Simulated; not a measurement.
# BNH₃ (quartet): PBE, r2SCAN, PBE0 over a scan of the distance B1–H4 along a hydrogen transfer, cc-pVDZ

Aim: run BNH₃ (quartet) with these functionals over a scan of the distance B1–H4 along a hydrogen transfer, and hold them against the top wave-function level at the same points.

Program: an electronic-structure code, Gaussian basis. Level of theory: cc-pVDZ, all electrons in the functionals. These are calculated values, not measurements.

Plan: PBE, r2SCAN, PBE0, at 1.110 Å; 1.194 Å; 1.279 Å; 1.364 Å; 1.450 Å; 1.535 Å; 1.621 Å; 1.706 Å; 1.792 Å.

16 further runs of the same task are left out: 8 for a known fault of the program, 4 that didn't finish, 4 set aside as unsound or not needed.

## 1. The geometry

The geometry derives from fragments relaxed apart (PBE0/def2-TZVP) and kept rigid, so it is no stationary point. A hydrogen atom is moved between rigid fragments.

5 atoms, charge 0, spin multiplicity 4.

Atoms are counted from 1 here; the program's logs count them from 0.

Bond lengths: B1–H2 1.193 Å, B1–H3 1.193 Å, B1–H4 1.193 Å. Angles: H2–B1–H3 120.0°, H2–B1–H4 120.0°, H3–B1–H4 120.0°.

Coordinates:

```
B    -1.42474    0.00000    0.00000
H    -2.02148    1.03357    0.00000
H    -2.02148   -1.03357    0.00000
H    -0.23128    0.00000    0.00000
N     1.40726    0.00000    0.00000
```

No dispersion term is added.

The geometry shown and the zero of energy belong to the point 1.194 Å. The yardstick, UCCSDT(Q), and other wave-function levels (R restricted, U unrestricted, valence and pair active spaces) come from earlier runs.

## 2. PBE, 1.110 Å

Contents of in.yaml:

```yaml
crystal:
  periodic: [false, false, false]
  atoms:
    - {symbol: B, position_ang: [-1.421720, 0.000000, 0.000000]}
    - {symbol: H, position_ang: [-2.018453, 1.033571, 0.000000]}
    - {symbol: H, position_ang: [-2.018453, -1.033571, 0.000000]}
    - {symbol: H, position_ang: [-0.311720, 0.000000, 0.000000]}
    - {symbol: N, position_ang: [1.410280, 0.000000, 0.000000]}
basis:
  gaussian: {orbitals: cc-pVDZ}
magnetization: {spin_polarized: true, initial_magnetization: 3}
hamiltonian: {xc: {name: PBE}}
output: {orbitals: {seedname: orbitals}}
```

The run is started by

```sh
dft run in.yaml --threads 1 --pin off --events-out ev --progress --plain --max-ram 2393MiB
```

The program printed:

```text
Functional definition: PBE
  name "PBE"
  cite "Perdew, Burke & Ernzerhof, Phys. Rev. Lett. 77, 3865 (1996) doi:10.1103/PhysRevLett.77.3865"
  parent pbe
  parameter kappa = 0.804
  parameter beta = 0.06672455060314922
  exchange = pbe_x(kappa = kappa, mu = beta*pi^2/3)
  correlation = pbe_c(beta = beta)
526 factors; their error is unknown
mean field evaluation 1: about -2203.9468 eV, gradient 1.3e1 eV
mean field evaluation 2: about -2204.2247 eV, gradient 1.1e1 eV
mean field evaluation 4: about -2205.3177 eV, gradient 4.3e-1 eV
mean field evaluation 8: about -2205.2980 eV, gradient 6.4e-3 eV
mean field -2205.29803507 eV, -81.0432079841 hartree, gradient 3.2e-5 eV, S^2 3.752274; 0 other end points of the search recorded, 0 dependent functions left out
reference -2205.29806030 eV, -81.0432089113 hartree; 9, 6 occupied and 34, 37 virtual orbitals, 526 factors
Total energy: -2205.29806030 eV, -81.0432089113 hartree
```

It took 0.78 s on 1 thread of Arm Neoverse V1, shared host.

From the report: ⟨S²⟩ of the determinant 3.752 (pure quartet: 3.75).

## 3. PBE, 1.194 Å

Contents of in.yaml:

```yaml
crystal:
  periodic: [false, false, false]
  atoms:
    - {symbol: B, position_ang: [-1.424742, 0.000000, 0.000000]}
    - {symbol: H, position_ang: [-2.021475, 1.033571, 0.000000]}
    - {symbol: H, position_ang: [-2.021475, -1.033571, 0.000000]}
    - {symbol: H, position_ang: [-0.231276, 0.000000, 0.000000]}
    - {symbol: N, position_ang: [1.407258, 0.000000, 0.000000]}
basis:
  gaussian: {orbitals: cc-pVDZ}
magnetization: {spin_polarized: true, initial_magnetization: 3}
hamiltonian: {xc: {name: PBE}}
output: {orbitals: {seedname: orbitals}}
```

Launched as before.

The program printed (excerpt; [...] marks lines left out):

```text
Functional definition: PBE
  name "PBE"
  cite "Perdew, Burke & Ernzerhof, Phys. Rev. Lett. 77, 3865 (1996) doi:10.1103/PhysRevLett.77.3865"
  parent pbe
[...]
526 factors; their error is unknown
[...]
mean field -2205.42419572 eV, -81.0478443025 hartree, gradient 3.9e-5 eV, S^2 3.752736; 0 other end points of the search recorded, 0 dependent functions left out
reference -2205.42422089 eV, -81.0478452275 hartree; 9, 6 occupied and 34, 37 virtual orbitals, 526 factors
Total energy: -2205.42422089 eV, -81.0478452275 hartree
```

Wall time 0.69 s (1 thread of Arm Neoverse V1, shared host).

From the report: ⟨S²⟩ of the determinant 3.753 (pure quartet: 3.75).

## 4. PBE, 1.279 Å

Contents of in.yaml:

```yaml
crystal:
  periodic: [false, false, false]
  atoms:
    - {symbol: B, position_ang: [-1.427838, 0.000000, 0.000000]}
    - {symbol: H, position_ang: [-2.024572, 1.033571, 0.000000]}
    - {symbol: H, position_ang: [-2.024572, -1.033571, 0.000000]}
    - {symbol: H, position_ang: [-0.148838, 0.000000, 0.000000]}
    - {symbol: N, position_ang: [1.404162, 0.000000, 0.000000]}
basis:
  gaussian: {orbitals: cc-pVDZ}
magnetization: {spin_polarized: true, initial_magnetization: 3}
hamiltonian: {xc: {name: PBE}}
output: {orbitals: {seedname: orbitals}}
```

Launched as before.

The program printed (excerpt; [...] marks lines left out):

```text
Functional definition: PBE
  name "PBE"
  cite "Perdew, Burke & Ernzerhof, Phys. Rev. Lett. 77, 3865 (1996) doi:10.1103/PhysRevLett.77.3865"
  parent pbe
[...]
526 factors; their error is unknown
[...]
mean field -2205.39563722 eV, -81.0467947969 hartree, gradient 7.3e-6 eV, S^2 3.753504; 0 other end points of the search recorded, 0 dependent functions left out
reference -2205.39566235 eV, -81.0467957207 hartree; 9, 6 occupied and 34, 37 virtual orbitals, 526 factors
Total energy: -2205.39566235 eV, -81.0467957207 hartree
```

Wall time 0.72 s (1 thread of Arm Neoverse V1, shared host).

From the report: ⟨S²⟩ of the determinant 3.754 (pure quartet: 3.75).

From 1.194 Å: +0.029 eV.

## 5. PBE, 1.364 Å

Contents of in.yaml:

```yaml
crystal:
  periodic: [false, false, false]
  atoms:
    - {symbol: B, position_ang: [-1.430915, 0.000000, 0.000000]}
    - {symbol: H, position_ang: [-2.027649, 1.033571, 0.000000]}
    - {symbol: H, position_ang: [-2.027649, -1.033571, 0.000000]}
    - {symbol: H, position_ang: [-0.066915, 0.000000, 0.000000]}
    - {symbol: N, position_ang: [1.401085, 0.000000, 0.000000]}
basis:
  gaussian: {orbitals: cc-pVDZ}
magnetization: {spin_polarized: true, initial_magnetization: 3}
hamiltonian: {xc: {name: PBE}}
output: {orbitals: {seedname: orbitals}}
```

Same command.

The program printed (excerpt; [...] marks lines left out):

```text
Functional definition: PBE
  name "PBE"
  cite "Perdew, Burke & Ernzerhof, Phys. Rev. Lett. 77, 3865 (1996) doi:10.1103/PhysRevLett.77.3865"
  parent pbe
[...]
526 factors; their error is unknown
[...]
mean field -2205.28883838 eV, -81.0428700122 hartree, gradient 1.4e-5 eV, S^2 3.754601; 0 other end points of the search recorded, 0 dependent functions left out
reference -2205.28886353 eV, -81.0428709364 hartree; 9, 6 occupied and 34, 37 virtual orbitals, 526 factors
Total energy: -2205.28886353 eV, -81.0428709364 hartree
```

It took 0.78 s on 1 thread of Arm Neoverse V1, shared host.

From the report: ⟨S²⟩ of the determinant 3.755 (pure quartet: 3.75).

From 1.194 Å: +0.135 eV.

## 6. PBE, 1.450 Å

Contents of in.yaml:

```yaml
crystal:
  periodic: [false, false, false]
  atoms:
    - {symbol: B, position_ang: [-1.434029, 0.000000, 0.000000]}
    - {symbol: H, position_ang: [-2.030762, 1.033571, 0.000000]}
    - {symbol: H, position_ang: [-2.030762, -1.033571, 0.000000]}
    - {symbol: H, position_ang: [0.015971, 0.000000, 0.000000]}
    - {symbol: N, position_ang: [1.397971, 0.000000, 0.000000]}
basis:
  gaussian: {orbitals: cc-pVDZ}
magnetization: {spin_polarized: true, initial_magnetization: 3}
hamiltonian: {xc: {name: PBE}}
output: {orbitals: {seedname: orbitals}}
```

Same command.

The program printed (excerpt; [...] marks lines left out):

```text
Functional definition: PBE
  name "PBE"
  cite "Perdew, Burke & Ernzerhof, Phys. Rev. Lett. 77, 3865 (1996) doi:10.1103/PhysRevLett.77.3865"
  parent pbe
[...]
526 factors; their error is unknown
[...]
mean field -2205.16427774 eV, -81.0382924929 hartree, gradient 1.6e-5 eV, S^2 3.755856; 3 other end points of the search recorded, 0 dependent functions left out
reference -2205.16430295 eV, -81.0382934194 hartree; 9, 6 occupied and 34, 37 virtual orbitals, 526 factors
Total energy: -2205.16430295 eV, -81.0382934194 hartree
```

Run time: 1.5 s. Hardware: 1 thread of Arm Neoverse V1, shared host.

From the report: ⟨S²⟩ of the determinant 3.756 (pure quartet: 3.75).

From 1.194 Å: +0.260 eV.

## 7. PBE, 1.535 Å

Contents of in.yaml:

```yaml
crystal:
  periodic: [false, false, false]
  atoms:
    - {symbol: B, position_ang: [-1.437106, 0.000000, 0.000000]}
    - {symbol: H, position_ang: [-2.033839, 1.033571, 0.000000]}
    - {symbol: H, position_ang: [-2.033839, -1.033571, 0.000000]}
    - {symbol: H, position_ang: [0.097894, 0.000000, 0.000000]}
    - {symbol: N, position_ang: [1.394894, 0.000000, 0.000000]}
basis:
  gaussian: {orbitals: cc-pVDZ}
magnetization: {spin_polarized: true, initial_magnetization: 3}
hamiltonian: {xc: {name: PBE}}
output: {orbitals: {seedname: orbitals}}
```

The command is unchanged.

The program printed (excerpt; [...] marks lines left out):

```text
Functional definition: PBE
  name "PBE"
  cite "Perdew, Burke & Ernzerhof, Phys. Rev. Lett. 77, 3865 (1996) doi:10.1103/PhysRevLett.77.3865"
  parent pbe
[...]
526 factors; their error is unknown
[...]
mean field -2205.06663907 eV, -81.0347043379 hartree, gradient 1.6e-5 eV, S^2 3.756751; 3 other end points of the search recorded, 0 dependent functions left out
reference -2205.06666438 eV, -81.0347052679 hartree; 9, 6 occupied and 34, 37 virtual orbitals, 526 factors
Total energy: -2205.06666438 eV, -81.0347052679 hartree
```

Run time: 1.6 s. Hardware: 1 thread of Arm Neoverse V1, shared host.

From the report: ⟨S²⟩ of the determinant 3.757 (pure quartet: 3.75).

From 1.194 Å: +0.358 eV.

## 8. PBE, 1.621 Å

Contents of in.yaml:

```yaml
crystal:
  periodic: [false, false, false]
  atoms:
    - {symbol: B, position_ang: [-1.440220, 0.000000, 0.000000]}
    - {symbol: H, position_ang: [-2.036953, 1.033571, 0.000000]}
    - {symbol: H, position_ang: [-2.036953, -1.033571, 0.000000]}
    - {symbol: H, position_ang: [0.180780, 0.000000, 0.000000]}
    - {symbol: N, position_ang: [1.391780, 0.000000, 0.000000]}
basis:
  gaussian: {orbitals: cc-pVDZ}
magnetization: {spin_polarized: true, initial_magnetization: 3}
hamiltonian: {xc: {name: PBE}}
output: {orbitals: {seedname: orbitals}}
```

Launched as before.

The program printed (excerpt; [...] marks lines left out):

```text
Functional definition: PBE
  name "PBE"
  cite "Perdew, Burke & Ernzerhof, Phys. Rev. Lett. 77, 3865 (1996) doi:10.1103/PhysRevLett.77.3865"
  parent pbe
[...]
526 factors; their error is unknown
[...]
mean field -2205.00568294 eV, -81.0324642416 hartree, gradient 1.8e-5 eV, S^2 3.756881; 3 other end points of the search recorded, 0 dependent functions left out
reference -2205.00570835 eV, -81.0324651754 hartree; 9, 6 occupied and 34, 37 virtual orbitals, 526 factors
Total energy: -2205.00570835 eV, -81.0324651754 hartree
```

It took 1.5 s on 1 thread of Arm Neoverse V1, shared host.

From the report: ⟨S²⟩ of the determinant 3.757 (pure quartet: 3.75).

From 1.194 Å: +0.419 eV.

## 9. PBE, 1.706 Å

Contents of in.yaml:

```yaml
crystal:
  periodic: [false, false, false]
  atoms:
    - {symbol: B, position_ang: [-1.443297, 0.000000, 0.000000]}
    - {symbol: H, position_ang: [-2.040030, 1.033571, 0.000000]}
    - {symbol: H, position_ang: [-2.040030, -1.033571, 0.000000]}
    - {symbol: H, position_ang: [0.262703, 0.000000, 0.000000]}
    - {symbol: N, position_ang: [1.388703, 0.000000, 0.000000]}
basis:
  gaussian: {orbitals: cc-pVDZ}
magnetization: {spin_polarized: true, initial_magnetization: 3}
hamiltonian: {xc: {name: PBE}}
output: {orbitals: {seedname: orbitals}}
```

Launched as before.

The program printed (excerpt; [...] marks lines left out):

```text
Functional definition: PBE
  name "PBE"
  cite "Perdew, Burke & Ernzerhof, Phys. Rev. Lett. 77, 3865 (1996) doi:10.1103/PhysRevLett.77.3865"
  parent pbe
[...]
526 factors; their error is unknown
[...]
mean field -2204.95291587 eV, -81.0305250873 hartree, gradient 1.7e-5 eV, S^2 3.756363; 4 other end points of the search recorded, 0 dependent functions left out
reference -2204.95294137 eV, -81.0305260247 hartree; 9, 6 occupied and 34, 37 virtual orbitals, 526 factors
Total energy: -2204.95294137 eV, -81.0305260247 hartree
```

It took 1.5 s on 1 thread of Arm Neoverse V1, shared host.

From the report: ⟨S²⟩ of the determinant 3.756 (pure quartet: 3.75).

From 1.194 Å: +0.471 eV.

## 10. PBE, 1.792 Å

Contents of in.yaml:

```yaml
crystal:
  periodic: [false, false, false]
  atoms:
    - {symbol: B, position_ang: [-1.446410, 0.000000, 0.000000]}
    - {symbol: H, position_ang: [-2.043144, 1.033571, 0.000000]}
    - {symbol: H, position_ang: [-2.043144, -1.033571, 0.000000]}
    - {symbol: H, position_ang: [0.345590, 0.000000, 0.000000]}
    - {symbol: N, position_ang: [1.385590, 0.000000, 0.000000]}
basis:
  gaussian: {orbitals: cc-pVDZ}
magnetization: {spin_polarized: true, initial_magnetization: 3}
hamiltonian: {xc: {name: PBE}}
output: {orbitals: {seedname: orbitals}}
```

Launched as before.

The program printed (excerpt; [...] marks lines left out):

```text
Functional definition: PBE
  name "PBE"
  cite "Perdew, Burke & Ernzerhof, Phys. Rev. Lett. 77, 3865 (1996) doi:10.1103/PhysRevLett.77.3865"
  parent pbe
[...]
526 factors; their error is unknown
[...]
mean field -2204.82498988 eV, -81.0258238940 hartree, gradient 1.5e-5 eV, S^2 3.755665; 4 other end points of the search recorded, 0 dependent functions left out
reference -2204.82501548 eV, -81.0258248349 hartree; 9, 6 occupied and 34, 37 virtual orbitals, 526 factors
Total energy: -2204.82501548 eV, -81.0258248349 hartree
```

It took 1.7 s on 1 thread of Arm Neoverse V1, shared host.

From the report: ⟨S²⟩ of the determinant 3.756 (pure quartet: 3.75).

From 1.194 Å: +0.599 eV.

## 11. r2SCAN, 1.110 Å

Contents of in.yaml:

```yaml
crystal:
  periodic: [false, false, false]
  atoms:
    - {symbol: B, position_ang: [-1.421720, 0.000000, 0.000000]}
    - {symbol: H, position_ang: [-2.018453, 1.033571, 0.000000]}
    - {symbol: H, position_ang: [-2.018453, -1.033571, 0.000000]}
    - {symbol: H, position_ang: [-0.311720, 0.000000, 0.000000]}
    - {symbol: N, position_ang: [1.410280, 0.000000, 0.000000]}
basis:
  gaussian: {orbitals: cc-pVDZ}
magnetization: {spin_polarized: true, initial_magnetization: 3}
hamiltonian: {xc: {name: r2SCAN}}
```

Same command.

The program printed (excerpt; [...] marks lines left out):

```text
Functional definition: r2SCAN
  name "r2SCAN"
  cite "Furness, Kaplan, Ning, Perdew & Sun, J. Phys. Chem. Lett. 11, 8208 (2020) doi:10.1021/acs.jpclett.0c02405"
  cite "Furness, Kaplan, Ning, Perdew & Sun, J. Phys. Chem. Lett. 11, 9248 (2020) doi:10.1021/acs.jpclett.0c03077"
  parent r2scan
[...]
526 factors; their error is unknown
[...]
mean field -2207.54289737 eV, -81.1257051521 hartree, gradient 3.6e-5 eV, S^2 3.754815; 0 other end points of the search recorded, 0 dependent functions left out
reference -2207.54290537 eV, -81.1257054461 hartree; 9, 6 occupied and 34, 37 virtual orbitals, 526 factors
Total energy: -2207.54290537 eV, -81.1257054461 hartree
```

Wall time 1.6 s (1 thread of Arm Neoverse V1, shared host).

From the report: ⟨S²⟩ of the determinant 3.755 (pure quartet: 3.75).

## 12. r2SCAN, 1.194 Å

Contents of in.yaml:

```yaml
crystal:
  periodic: [false, false, false]
  atoms:
    - {symbol: B, position_ang: [-1.424742, 0.000000, 0.000000]}
    - {symbol: H, position_ang: [-2.021475, 1.033571, 0.000000]}
    - {symbol: H, position_ang: [-2.021475, -1.033571, 0.000000]}
    - {symbol: H, position_ang: [-0.231276, 0.000000, 0.000000]}
    - {symbol: N, position_ang: [1.407258, 0.000000, 0.000000]}
basis:
  gaussian: {orbitals: cc-pVDZ}
magnetization: {spin_polarized: true, initial_magnetization: 3}
hamiltonian: {xc: {name: r2SCAN}}
output: {forces: true}
```

Same command.

The program printed:

```text
Functional definition: r2SCAN
  name "r2SCAN"
  cite "Furness, Kaplan, Ning, Perdew & Sun, J. Phys. Chem. Lett. 11, 8208 (2020) doi:10.1021/acs.jpclett.0c02405"
  cite "Furness, Kaplan, Ning, Perdew & Sun, J. Phys. Chem. Lett. 11, 9248 (2020) doi:10.1021/acs.jpclett.0c03077"
  parent r2scan
  parameter k0 = 0.174
  parameter k1 = 0.065
  parameter a1 = 4.9479
  exchange = r2scan_x(k0 = k0, k1 = k1, a1 = a1)
  correlation = r2scan_c
526 factors; their error is unknown
mean field evaluation 1: about -2206.8394 eV, gradient 9.8e0 eV
mean field evaluation 2: about -2207.2660 eV, gradient 7.0e0 eV
mean field evaluation 4: about -2207.6571 eV, gradient 4.3e-1 eV
mean field evaluation 8: about -2207.6346 eV, gradient 4.7e-3 eV
mean field -2207.63464538 eV, -81.1290768292 hartree, gradient 6.1e-5 eV, S^2 3.755810; 0 other end points of the search recorded, 0 dependent functions left out
the calculation of the forces begins
reference -2207.63465337 eV, -81.1290771228 hartree; 9, 6 occupied and 34, 37 virtual orbitals, 526 factors
Total energy: -2207.63465337 eV, -81.1290771228 hartree
Atom 0 at    -1.424742     0.000000     0.000000 Å, force    -0.863747    -0.000000     0.000000 eV/Å
Atom 1 at    -2.021475     1.033571     0.000000 Å, force    -0.122956     0.274717     0.000000 eV/Å
Atom 2 at    -2.021475    -1.033571     0.000000 Å, force    -0.122956    -0.274717     0.000000 eV/Å
Atom 3 at    -0.231276     0.000000     0.000000 Å, force     0.006876    -0.000000     0.000000 eV/Å
Atom 4 at     1.407258     0.000000     0.000000 Å, force     1.102782    -0.000000    -0.000000 eV/Å
Dipole moment:    -0.092813     0.000000     0.000000 e Å
```

Wall time 1.8 s (1 thread of Arm Neoverse V1, shared host).

From the report: ⟨S²⟩ of the determinant 3.756 (pure quartet: 3.75).

## 13. r2SCAN, 1.279 Å

Contents of in.yaml:

```yaml
crystal:
  periodic: [false, false, false]
  atoms:
    - {symbol: B, position_ang: [-1.427838, 0.000000, 0.000000]}
    - {symbol: H, position_ang: [-2.024572, 1.033571, 0.000000]}
    - {symbol: H, position_ang: [-2.024572, -1.033571, 0.000000]}
    - {symbol: H, position_ang: [-0.148838, 0.000000, 0.000000]}
    - {symbol: N, position_ang: [1.404162, 0.000000, 0.000000]}
basis:
  gaussian: {orbitals: cc-pVDZ}
magnetization: {spin_polarized: true, initial_magnetization: 3}
hamiltonian: {xc: {name: r2SCAN}}
```

Launched as before.

The program printed (excerpt; [...] marks lines left out):

```text
Functional definition: r2SCAN
  name "r2SCAN"
  cite "Furness, Kaplan, Ning, Perdew & Sun, J. Phys. Chem. Lett. 11, 8208 (2020) doi:10.1021/acs.jpclett.0c02405"
  cite "Furness, Kaplan, Ning, Perdew & Sun, J. Phys. Chem. Lett. 11, 9248 (2020) doi:10.1021/acs.jpclett.0c03077"
  parent r2scan
[...]
526 factors; their error is unknown
[...]
mean field -2207.56941488 eV, -81.1266796525 hartree, gradient 2.1e-5 eV, S^2 3.757391; 0 other end points of the search recorded, 0 dependent functions left out
reference -2207.56942286 eV, -81.1266799457 hartree; 9, 6 occupied and 34, 37 virtual orbitals, 526 factors
Total energy: -2207.56942286 eV, -81.1266799457 hartree
```

It took 1.7 s on 1 thread of Arm Neoverse V1, shared host.

From the report: ⟨S²⟩ of the determinant 3.757 (pure quartet: 3.75).

From 1.194 Å: +0.065 eV.

## 14. r2SCAN, 1.364 Å

Contents of in.yaml:

```yaml
crystal:
  periodic: [false, false, false]
  atoms:
    - {symbol: B, position_ang: [-1.430915, 0.000000, 0.000000]}
    - {symbol: H, position_ang: [-2.027649, 1.033571, 0.000000]}
    - {symbol: H, position_ang: [-2.027649, -1.033571, 0.000000]}
    - {symbol: H, position_ang: [-0.066915, 0.000000, 0.000000]}
    - {symbol: N, position_ang: [1.401085, 0.000000, 0.000000]}
basis:
  gaussian: {orbitals: cc-pVDZ}
magnetization: {spin_polarized: true, initial_magnetization: 3}
hamiltonian: {xc: {name: r2SCAN}}
output: {forces: true}
```

The command is unchanged.

The program printed:

```text
Functional definition: r2SCAN
  name "r2SCAN"
  cite "Furness, Kaplan, Ning, Perdew & Sun, J. Phys. Chem. Lett. 11, 8208 (2020) doi:10.1021/acs.jpclett.0c02405"
  cite "Furness, Kaplan, Ning, Perdew & Sun, J. Phys. Chem. Lett. 11, 9248 (2020) doi:10.1021/acs.jpclett.0c03077"
  parent r2scan
  parameter k0 = 0.174
  parameter k1 = 0.065
  parameter a1 = 4.9479
  exchange = r2scan_x(k0 = k0, k1 = k1, a1 = a1)
  correlation = r2scan_c
526 factors; their error is unknown
mean field evaluation 1: about -2206.7773 eV, gradient 9.0e0 eV
mean field evaluation 2: about -2207.2122 eV, gradient 5.4e0 eV
mean field evaluation 4: about -2207.4459 eV, gradient 6.7e-1 eV
mean field evaluation 8: about -2207.4235 eV, gradient 8.7e-2 eV
mean field evaluation 16: about -2207.4235 eV, gradient 3.9e-5 eV
mean field -2207.42352991 eV, -81.1213184787 hartree, gradient 3.9e-5 eV, S^2 3.759603; 0 other end points of the search recorded, 0 dependent functions left out
the calculation of the forces begins
reference -2207.42353787 eV, -81.1213187714 hartree; 9, 6 occupied and 34, 37 virtual orbitals, 526 factors
Total energy: -2207.42353787 eV, -81.1213187714 hartree
Atom 0 at    -1.430915     0.000000     0.000000 Å, force     1.078320    -0.000000    -0.000000 eV/Å
Atom 1 at    -2.027649     1.033571     0.000000 Å, force    -0.037425     0.327639     0.000000 eV/Å
Atom 2 at    -2.027649    -1.033571     0.000000 Å, force    -0.037425    -0.327639     0.000000 eV/Å
Atom 3 at    -0.066915     0.000000     0.000000 Å, force    -1.929710     0.000000     0.000000 eV/Å
Atom 4 at     1.401085     0.000000     0.000000 Å, force     0.926241     0.000000    -0.000000 eV/Å
Dipole moment:    -0.172043    -0.000000     0.000000 e Å
```

Run time: 2.1 s. Hardware: 1 thread of Arm Neoverse V1, shared host.

From the report: ⟨S²⟩ of the determinant 3.760 (pure quartet: 3.75).

From 1.194 Å: +0.211 eV.

[end of part 1 of 3]
